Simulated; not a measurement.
# AlH4 (doublet): correlated methods under varied settings at distance Al1–H4 along a hydrogen transfer = 1.586 Å

Aim: run AlH4 (doublet) at one geometry under a spread of methods and options, and see what each costs and gives.

Program: an electronic-structure code, Gaussian basis. Level of theory: the settings change from run to run. These are calculated values, not measurements.

7 further runs of the same task are left out: 6 that didn't finish, 1 set aside as unsound or not needed.

### 1 The geometry

The geometry derives from fragments relaxed apart (PBE0/def2-TZVP) and kept rigid, so it is no stationary point. A hydrogen atom is moved between rigid fragments.

5 atoms, charge 0, spin multiplicity 2.

Atoms are counted from 1 here; the program's logs count them from 0.

Bond lengths: Al1–H2 1.586 Å, Al1–H3 1.586 Å, Al1–H4 1.586 Å. Angles: H2–Al1–H3 120.0°, H2–Al1–H4 120.0°, H3–Al1–H4 120.0°.

### 2 CCSDT on ROHF/6-31G

in.yaml reads:

```yaml
crystal:
  periodic: [false, false, false]
  atoms:
    - {symbol: Al, position_ang: [-0.097403, 0.000000, 0.000000]}
    - {symbol: H, position_ang: [-0.890327, 1.373384, 0.000000]}
    - {symbol: H, position_ang: [-0.890327, -1.373384, 0.000000]}
    - {symbol: H, position_ang: [1.488444, 0.000000, 0.000000]}
    - {symbol: H, position_ang: [2.899597, 0.000000, 0.000000]}
basis:
  gaussian: {orbitals: 6-31G}
magnetization: {spin_polarized: false, initial_magnetization: 1}
correlation: {method: ccsdt, electrons: outside_noble_gas}
```

The run is started by

```sh
dft run in.yaml --threads 1 --pin off --events-out ev --progress --plain --max-ram 2393MiB
```

The log of the run, cut to the lines that bear on the results:

```text
Functional definition: HF
  name "HF"
  cite "Fock, Z. Phys. 61, 126 (1930) doi:10.1007/BF01340294"
  parent pbe
[...]
451 factors; integrals over basis functions are off by at most 1.5e-7 eV
[...]
mean field -6641.52325809 eV, -244.0714779488 hartree, gradient 7.4e-7 eV, S^2 0.750000; 0 other end points of the search recorded, 0 dependent functions left out
5 core orbitals not correlated: weight in the atoms' cores, before any rotation towards them, 1.000 or more for the frozen orbitals, at most 0.000 for the correlated occupied ones
reference -6641.52325809 eV, -244.0714779488 hartree; 4, 3 occupied and 12, 13 virtual orbitals, 451 factors
second order -1.17471122 eV of doubles, -0.02779775 eV of singles
cycle   1  -1.52696190 eV  change   -3.2e-1 eV  update   5.2e-2
[...]
cycle  14  -1.74106038 eV  change    5.6e-7 eV  update   5.5e-7
Total energy: -6643.26431847 eV, -244.1354607377 hartree
```

It took 0.79 s on 1 thread of Arm Neoverse V2, shared host.

From the report: correlation -1.7411 eV; T1 0.021; largest double amplitude 0.04.

### 3 CCSD(T) on UHF/6-31G

Changes to in.yaml since step 2:

```diff
@@ -10,3 +10,5 @@
   gaussian: {orbitals: 6-31G}
-magnetization: {spin_polarized: false, initial_magnetization: 1}
-correlation: {method: ccsdt, electrons: outside_noble_gas}
+magnetization: {spin_polarized: true, initial_magnetization: 1}
+correlation: {method: ccsd_t, electrons: outside_noble_gas}
+accuracy: high
+output: {forces: true}
```

Launched as before.

The log of the run, cut to the lines that bear on the results:

```text
Functional definition: HF
  name "HF"
  cite "Fock, Z. Phys. 61, 126 (1930) doi:10.1007/BF01340294"
  parent pbe
[...]
467 factors; integrals over basis functions are off by at most 3.8e-9 eV
[...]
mean field -6641.57493598 eV, -244.0733770761 hartree, gradient 1.4e-8 eV, S^2 0.758519; 0 other end points of the search recorded, 0 dependent functions left out
5 core orbitals not correlated: weight in the atoms' cores, before any rotation towards them, 1.000 or more for the frozen orbitals, at most 0.000 for the correlated occupied ones
reference -6641.57493598 eV, -244.0733770761 hartree; 4, 3 occupied and 12, 13 virtual orbitals, 467 factors
second order -1.16226474 eV of doubles, -0.00000000 eV of singles
cycle   1  -1.47993365 eV  change   -3.2e-1 eV  update   4.9e-2
[...]
cycle  23  -1.66159523 eV  change   1.9e-10 eV  update  3.5e-10
perturbative correction -0.01851449 eV, -0.0006803951 hartree
[...]
Total energy: -6643.25504571 eV, -244.1351199697 hartree
Atom 0 at    -0.097403     0.000000     0.000000 Å, force    -0.513561    -0.000000    -0.000000 eV/Å
Atom 1 at    -0.890327     1.373384     0.000000 Å, force    -0.269310     0.462632     0.000000 eV/Å
Atom 2 at    -0.890327    -1.373384     0.000000 Å, force    -0.269310    -0.462632     0.000000 eV/Å
Atom 3 at     1.488444     0.000000     0.000000 Å, force     0.576821    -0.000000    -0.000000 eV/Å
Atom 4 at     2.899597     0.000000     0.000000 Å, force     0.475360    -0.000000     0.000000 eV/Å
Dipole moment:    -0.087242    -0.000000     0.000000 e Å
```

Wall time 0.69 s (1 thread of Arm Neoverse V2, shared host).

From the report: ⟨S²⟩ of the determinant 0.759 (pure doublet: 0.75); correlation -1.6801 eV; T1 0.012; largest double amplitude 0.04.

### 4 CASCI(3,4)/6-31G

Changes to in.yaml since step 3:

```diff
@@ -10,5 +10,3 @@
   gaussian: {orbitals: 6-31G}
-magnetization: {spin_polarized: true, initial_magnetization: 1}
-correlation: {method: ccsd_t, electrons: outside_noble_gas}
-accuracy: high
-output: {forces: true}
+magnetization: {spin_polarized: false, initial_magnetization: 1}
+correlation: {active_space: {window: {electrons: 3, orbitals: 4}, fixed_orbitals: true}}
```

Launched as before.

The log of the run:

```text
Functional definition: HF
  name "HF"
  cite "Fock, Z. Phys. 61, 126 (1930) doi:10.1007/BF01340294"
  parent pbe
  exchange = exact_x
  correlation = 0
266 factors; integrals over basis functions are off by at most 4.1e-4 eV
mean field evaluation 1: about -6640.5243 eV, gradient 7.3e0 eV
mean field evaluation 2: about -6640.5277 eV, gradient 7.3e0 eV
mean field evaluation 4: about -6641.5028 eV, gradient 9.8e-1 eV
mean field evaluation 8: about -6641.5231 eV, gradient 3.1e-4 eV
mean field -6641.52313521 eV, -244.0714734330 hartree, gradient 7.5e-7 eV, S^2 0.750000; 0 other end points of the search recorded, 0 dependent functions left out
reference -6641.52313521 eV, -244.0714734330 hartree; 9, 8 occupied and 12, 13 virtual orbitals, 266 factors
state -6641.52787490 eV, -244.0716476134 hartree
Total energy: -6641.52787490 eV, -244.0716476134 hartree
```

Wall time 0.12 s (1 thread of Arm Neoverse V2, shared host).

From the report: 6 determinants; active occupations 2.00, 1.00, 0.00, 0.00.

### 5 CASSCF(1,3)/6-31G

Changes to in.yaml since step 4:

```diff
@@ -9,4 +9,4 @@
 basis:
-  gaussian: {orbitals: 6-31G}
+  gaussian: {orbitals: 6-31G, fitting: {mean_field: def2-universal-jkfit}}
 magnetization: {spin_polarized: false, initial_magnetization: 1}
-correlation: {active_space: {window: {electrons: 3, orbitals: 4}, fixed_orbitals: true}}
+correlation: {active_space: {window: {electrons: 1, orbitals: 3}}}
```

The command is unchanged.

The log of the run:

```text
Functional definition: HF
  name "HF"
  cite "Fock, Z. Phys. 61, 126 (1930) doi:10.1007/BF01340294"
  parent pbe
  exchange = exact_x
  correlation = 0
200 factors; integrals over basis functions are off by at most 1.4e-1 eV
mean field evaluation 1: about -6640.5288 eV, gradient 7.3e0 eV
mean field evaluation 2: about -6641.3270 eV, gradient 3.2e0 eV
mean field evaluation 4: about -6641.5223 eV, gradient 2.8e-1 eV
mean field -6641.52280744 eV, -244.0714613875 hartree, gradient 1.1e-6 eV, S^2 0.750000; 0 other end points of the search recorded, 0 dependent functions left out
reference -6641.52280744 eV, -244.0714613875 hartree; 9, 8 occupied and 12, 13 virtual orbitals, 200 factors
state -6641.52280744 eV, -244.0714613875 hartree
Total energy: -6641.52280744 eV, -244.0714613875 hartree
```

It took 0.12 s on 1 thread of Arm Neoverse V2, shared host.

From the report: 3 determinants; active occupations 1.00, 0.00, 0.00. With so small a space the active step adds no correlation: the energy is the mean field's.

### 6 MP2 on ROHF/6-31G

Changes to in.yaml since step 5:

```diff
@@ -9,4 +9,6 @@
 basis:
-  gaussian: {orbitals: 6-31G, fitting: {mean_field: def2-universal-jkfit}}
+  gaussian: {orbitals: 6-31G}
 magnetization: {spin_polarized: false, initial_magnetization: 1}
-correlation: {active_space: {window: {electrons: 1, orbitals: 3}}}
+correlation: {method: mp2, electrons: outside_noble_gas}
+scf: {lower_state_search: off}
+output: {forces: true}
```

The command is unchanged.

The log of the run, cut to the lines that bear on the results:

```text
Functional definition: HF
  name "HF"
  cite "Fock, Z. Phys. 61, 126 (1930) doi:10.1007/BF01340294"
  parent pbe
[...]
266 factors; integrals over basis functions are off by at most 4.1e-4 eV
[...]
mean field -6641.52313521 eV, -244.0714734330 hartree, gradient 7.5e-7 eV, S^2 0.750000; 0 other end points of the search recorded, 0 dependent functions left out
5 core orbitals not correlated: weight in the atoms' cores, before any rotation towards them, 1.000 or more for the frozen orbitals, at most 0.000 for the correlated occupied ones
reference -6641.52313521 eV, -244.0714734330 hartree; 4, 3 occupied and 12, 13 virtual orbitals, 266 factors
second order -1.17469247 eV of doubles, -0.02779819 eV of singles
[...]
Total energy: -6642.72562587 eV, -244.1156641494 hartree
Atom 0 at    -0.097403     0.000000     0.000000 Å, force    -0.450203    -0.000000     0.000000 eV/Å
Atom 1 at    -0.890327     1.373384     0.000000 Å, force    -0.187677     0.324165    -0.000000 eV/Å
Atom 2 at    -0.890327    -1.373384     0.000000 Å, force    -0.187677    -0.324165     0.000000 eV/Å
Atom 3 at     1.488444     0.000000     0.000000 Å, force     0.207310    -0.000000    -0.000000 eV/Å
Atom 4 at     2.899597     0.000000     0.000000 Å, force     0.618247     0.000000    -0.000000 eV/Å
Dipole moment:    -0.081153    -0.000000    -0.000000 e Å
Checks for a lower state left out: starts, cluster_reference, orbital_swaps, neighbouring_geometries, increment
```

It took 0.18 s on 1 thread of Arm Neoverse V2, shared host.

### 7 NEVPT4(SD)(3,6)/6-31G

Changes to in.yaml since step 6:

```diff
@@ -11,4 +11,3 @@
 magnetization: {spin_polarized: false, initial_magnetization: 1}
-correlation: {method: mp2, electrons: outside_noble_gas}
-scf: {lower_state_search: off}
-output: {forces: true}
+correlation: {method: fic_nevpt4_sd, electrons: outside_noble_gas, active_space: {window: {electrons: 3, orbitals: 6}, states: [{multiplicity: 2, weights: [1, 1, 0.5]}], root: 2}}
+accuracy: high
```

Same command.

The log of the run, cut to the lines that bear on the results:

```text
Functional definition: HF
  name "HF"
  cite "Fock, Z. Phys. 61, 126 (1930) doi:10.1007/BF01340294"
  parent pbe
[...]
467 factors; integrals over basis functions are off by at most 3.8e-9 eV
[...]
mean field -6641.52325810 eV, -244.0714779491 hartree, gradient 4.9e-9 eV, S^2 0.750000; 0 other end points of the search recorded, 0 dependent functions left out
reference -6641.52325810 eV, -244.0714779491 hartree; 9, 8 occupied and 12, 13 virtual orbitals, 467 factors
state -6641.99848390 eV, -244.0889421751 hartree
state -6638.60463528 eV, -243.9642205386 hartree
state -6635.48959048 eV, -243.8497447538 hartree
state -6641.99848390 eV, -244.0889421751 hartree; corrected -6643.19767068 eV, -244.1330114762 hartree
state -6638.60463528 eV, -243.9642205386 hartree; corrected -6640.10232000 eV, -244.0192594369 hartree
state -6635.48959048 eV, -243.8497447538 hartree; corrected -6637.26138530 eV, -243.9148570123 hartree
Total energy: -6637.26138530 eV, -243.9148570123 hartree
```

It took 1.7 s on 1 thread of Arm Neoverse V2, shared host.

From the report: 55 determinants; active occupations (of the averaged states) 1.69, 0.69, 0.60, 0.02, 0.00, 0.00.

### 8 BCCD(T)/def2-SVP

in.yaml reads:

```yaml
crystal:
  periodic: [false, false, false]
  atoms:
    - {symbol: Al, position_ang: [-0.097403, 0.000000, 0.000000]}
    - {symbol: H, position_ang: [-0.890327, 1.373384, 0.000000]}
    - {symbol: H, position_ang: [-0.890327, -1.373384, 0.000000]}
    - {symbol: H, position_ang: [1.488444, 0.000000, 0.000000]}
    - {symbol: H, position_ang: [2.899597, 0.000000, 0.000000]}
basis:
  gaussian: {orbitals: def2-SVP, fitting: {mean_field: def2-universal-jkfit}}
magnetization: {spin_polarized: true, initial_magnetization: 1}
hamiltonian: {xc: {name: PBE}}
correlation: {method: bccd_t, electrons: outside_noble_gas, diis_vectors: 2}
output: {forces: true}
```

Same command.

The log of the run, cut to the lines that bear on the results:

```text
Functional definition: PBE
  name "PBE"
  cite "Perdew, Burke & Ernzerhof, Phys. Rev. Lett. 77, 3865 (1996) doi:10.1103/PhysRevLett.77.3865"
  parent pbe
[...]
200 factors; integrals over basis functions are off by at most 5.2e-1 eV
[...]
mean field -6652.10332349 eV, -244.4602881807 hartree, gradient 2.4e-6 eV, S^2 0.752969; 0 other end points of the search recorded, 0 dependent functions left out
5 core orbitals not correlated: weight in the atoms' cores, before any rotation towards them, 1.000 or more for the frozen orbitals, at most 0.000 for the correlated occupied ones
reference -6640.29423436 eV, -244.0263121597 hartree; 4, 3 occupied and 29, 30 virtual orbitals, 200 factors
second order -2.32624202 eV of doubles, -0.21251164 eV of singles
cycle   1  -3.00743520 eV  change   -4.7e-1 eV  update   4.8e-2
[...]
cycle  12  -3.16993721 eV  change    5.2e-8 eV  update   2.2e-6
perturbative correction -0.03720378 eV, -0.0013672138 hartree
[...]
Total energy: -6643.50137536 eV, -244.1441724173 hartree
Atom 0 at    -0.097403     0.000000     0.000000 Å, force    -0.581083     0.000000     0.000000 eV/Å
Atom 1 at    -0.890327     1.373384     0.000000 Å, force     0.042979    -0.053118     0.000000 eV/Å
Atom 2 at    -0.890327    -1.373384     0.000000 Å, force     0.042979     0.053118     0.000000 eV/Å
Atom 3 at     1.488444     0.000000     0.000000 Å, force     0.198055    -0.000000     0.000000 eV/Å
Atom 4 at     2.899597     0.000000     0.000000 Å, force     0.297070    -0.000000     0.000000 eV/Å
Dipole moment:    -0.108151    -0.000000     0.000000 e Å
```

Run time: 2.4 s. Hardware: 1 thread of Arm Neoverse V2, shared host.

From the report: ⟨S²⟩ of the determinant 0.753 (pure doublet: 0.75); correlation -3.2071 eV; largest double amplitude 0.03.

### 9 MRCISD+Q(3,9)/6-31G

in.yaml reads:

```yaml
crystal:
  periodic: [false, false, false]
  atoms:
    - {symbol: Al, position_ang: [-0.097403, 0.000000, 0.000000]}
    - {symbol: H, position_ang: [-0.890327, 1.373384, 0.000000]}
    - {symbol: H, position_ang: [-0.890327, -1.373384, 0.000000]}
    - {symbol: H, position_ang: [1.488444, 0.000000, 0.000000]}
    - {symbol: H, position_ang: [2.899597, 0.000000, 0.000000]}
basis:
  gaussian: {orbitals: 6-31G}
magnetization: {spin_polarized: false, initial_magnetization: 1}
correlation: {method: fic_mrcisd_q, electrons: outside_noble_gas, active_space: {window: {electrons: 3, orbitals: 9}}}
accuracy: high
```

The command is unchanged.

The log of the run, cut to the lines that bear on the results:

```text
Functional definition: HF
  name "HF"
  cite "Fock, Z. Phys. 61, 126 (1930) doi:10.1007/BF01340294"
  parent pbe
[...]
467 factors; integrals over basis functions are off by at most 3.8e-9 eV
[...]
mean field -6641.52325810 eV, -244.0714779491 hartree, gradient 4.9e-9 eV, S^2 0.750000; 0 other end points of the search recorded, 0 dependent functions left out
reference -6641.52325810 eV, -244.0714779491 hartree; 9, 8 occupied and 12, 13 virtual orbitals, 467 factors
state -6642.01985795 eV, -244.0897276568 hartree
contracted CI cycle   1: correlation 0.00000000 eV, 0.0000000000 hartree, residual 7.04e0 eV
contracted CI cycle   2: correlation -1.11217606 eV, -0.0408717162 hartree, residual 1.73e0 eV
contracted CI cycle   3: correlation -1.18894960 eV, -0.0436930920 hartree, residual 6.45e-1 eV
contracted CI cycle   4: correlation -1.19866577 eV, -0.0440501546 hartree, residual 1.77e-1 eV
contracted CI cycle   5: correlation -1.19953384 eV, -0.0440820555 hartree, residual 6.32e-2 eV
contracted CI cycle   6: correlation -1.19964308 eV, -0.0440860701 hartree, residual 2.46e-2 eV
contracted CI cycle   7: correlation -1.19965925 eV, -0.0440866644 hartree, residual 8.61e-3 eV
contracted CI cycle   8: correlation -1.19966095 eV, -0.0440867269 hartree, residual 3.01e-3 eV
contracted CI cycle   9: correlation -1.19966119 eV, -0.0440867355 hartree, residual 1.11e-3 eV
contracted CI cycle  10: correlation -1.19966122 eV, -0.0440867367 hartree, residual 3.83e-4 eV
contracted CI cycle  11: correlation -1.19966122 eV, -0.0440867368 hartree, residual 1.37e-4 eV
contracted CI cycle  12: correlation -1.19966122 eV, -0.0440867368 hartree, residual 4.18e-5 eV
contracted CI cycle  13: correlation -1.19966122 eV, -0.0440867368 hartree, residual 1.42e-5 eV
state -6642.01985795 eV, -244.0897276568 hartree; corrected -6643.26487513 eV, -244.1354811944 hartree
WARN: 1 active orbitals are nearly empty or full. The corrections depend on them more than the energy does, and are more stable in an active space without them
Total energy: -6643.26487513 eV, -244.1354811944 hartree
```

Wall time 4.1 s (1 thread of Arm Neoverse V2, shared host); peak memory 0.32 GiB.

From the report: 232 determinants; active occupations 1.97, 1.00, 0.02, 0.00, 0.00, 0.00, 0.00, 0.00, 0.00. The report marks this result as in doubt.

### 10 All runs side by side

Where basis and cores are those of an earlier FCI/6-31G run (-6643.2654 eV), and the state is the same kind, the miss against it is given. † marks a result that the program doubts.

```csv
level,correlated,functions,energy (eV),from FCI (meV),time
CCSDT on ROHF/6-31G,outside noble gas,21,-6643.2643,1.1,0.79 s
CCSD(T) on UHF/6-31G,outside noble gas,21,-6643.2550,10.4,0.69 s
"CASCI(3,4)/6-31G",,21,-6641.5279,1737.5,0.12 s
"CASSCF(1,3)/6-31G",,21,-6641.5228,1742.6,0.12 s
MP2 on ROHF/6-31G,outside noble gas,21,-6642.7256,539.8,0.18 s
"NEVPT4(SD)(3,6)/6-31G (excited root 2 of an average)",outside noble gas,21,-6637.2614,,1.7 s
BCCD(T)/def2-SVP (on PBE orbitals),outside noble gas,38,-6643.5014,,2.4 s
"MRCISD+Q(3,9)/6-31G †",outside noble gas,21,-6643.2649,0.5,4.1 s
```

### 11 What came out

| quantity | value |
| --- | --- |
| runs | 8 |
| quickest | CASCI(3,4)/6-31G, 0.12 s |
| slowest | MRCISD+Q(3,9)/6-31G †, 4.1 s |

**Reading.** Total energies in different bases, with other cores or another treatment of relativity can't be set against each other. MRCISD+Q(3,9)/6-31G † took 34 times as long as CASCI(3,4)/6-31G; the jobs differ in more than the method. Among the correlated runs with a miss given, it spans +1 to +540 meV. Hartree-Fock, CASSCF and CASCI lack dynamic correlation by design.
